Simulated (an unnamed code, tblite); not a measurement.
Band gap of rutile MgF2: levels of theory against measurement

Reference value: 12.4 eV (measured, temperature not stated, not corrected to a static lattice; as tabulated in Aguado et al. (1999), arXiv:cond-mat/9901145).

**Question.** What do GFN1-xTB, LDA, PBE, PBE-D3(BJ), PBE-D4, r²SCAN, PBE0, Hartree–Fock, G0W0@PBE give, and how far is each from the reference?

**Answer.** 
```tsv
level (code)	value (eV)	cell (Å³/atom)	difference (eV)
GFN1-xTB (tblite)	1.13	10.62	-11.27
LDA (unnamed code)	6.80 (direct)	10.86	-5.60
PBE (unnamed code)	7.15 (direct)	10.86	-5.25
PBE-D3(BJ) (unnamed code)	6.98	11.13	-5.42
PBE-D4 (unnamed code)	6.95	11.18	-5.45
r²SCAN (unnamed code)	8.06 (direct)	10.86	-4.34
PBE0 (unnamed code)	10.22 (direct)	10.86	-2.18
Hartree–Fock (unnamed code)	19.84 (direct)	10.86	+7.44
G0W0@PBE (unnamed code)	11.99 ± 0.01 (direct)	10.86	-0.41
```

Leaving aside GFN1-xTB, which was fitted mainly to molecules and gives far too small a gap here: The best agreement in this table is that of G0W0@PBE (-0.41 eV). Hartree–Fock (+7.44 eV) misses by most.

Semilocal Kohn–Sham gaps run low as a rule, and all computed values are for a static lattice, while measured ones hold electron–phonon shifts unless said otherwise.  A ± on a computed value is a rough bar: the spread of its extrapolation, a floor set from checks against published values, or a statistical error. GFN1-xTB, PBE-D3(BJ), PBE-D4: the gap is read on the k mesh or supercell of the run alone and can be too large. GFN1-xTB: the method was fitted mainly to molecules. Values are at the measured cell (atoms relaxed with PBEsol); GFN1-xTB at the level's own relaxed cell; PBE-D3(BJ) at the level's own equilibrium cell; PBE-D4 at the level's own equilibrium cell. Cutoffs and k meshes differ between the levels. The unnamed code's density-functional and Hartree–Fock values are scalar-relativistic unless marked +SOC, with PAW data made under PBE.

Differences are worked out from the printed values.

The unnamed code is an electronic-structure program.
